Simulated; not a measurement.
According to DFT-LDA with PAW potentials, V in the bcc (W type) structure (Im-3m) relaxes to a = 2.926 Å.

Electronic character: metallic (no gap). The magnetic state found is non-magnetic (starting moments vanished).

The bulk modulus is 210 GPa. The relaxed-ion elastic constants in GPa are C11 = 314, C12 = 158, C44 = 11.4. The elastic constants imply a Debye temperature near 295 K.

Measured, for comparison: a (Å) 3.021 [static lattice; 0 K; as given in Daniel Mejia-Rodriguez, S. B. Trickey, Physical review. B. (2018), arXiv:1807.09216] against 2.926; B₀ (GPa) 161 [static lattice; 0 K; as given in H. Levämäki, M. P. J. Punkkinen, K. Kokko et al., Physical Review B (2014), arXiv:1402.3671] against 210; C11 (GPa) 232 [0 K or low temperature; 0 K; as given in Rui Wang, Xiaoxiao Ma, Linfeng Zhang et al., Physical Review Materials (2022), arXiv:2209.12322] against 314. The calculation is for a static lattice.

The LDA relaxation kept the symmetry of its start. The workflow began spin-polarised and lost its moments. As this level gives no gap, shear constants depend on the k-mesh and smearing (Fermi–Dirac, 0.1 eV here). On the denser mesh and wider smearing of the elastic run this cell carries a stress of 0.4 GPa.

Potentials: the earlier of the program's two PAW sets. The files were generated under PBE; for other functionals the program regenerates the frozen cores, and for LDA and PBEsol the local potential too.
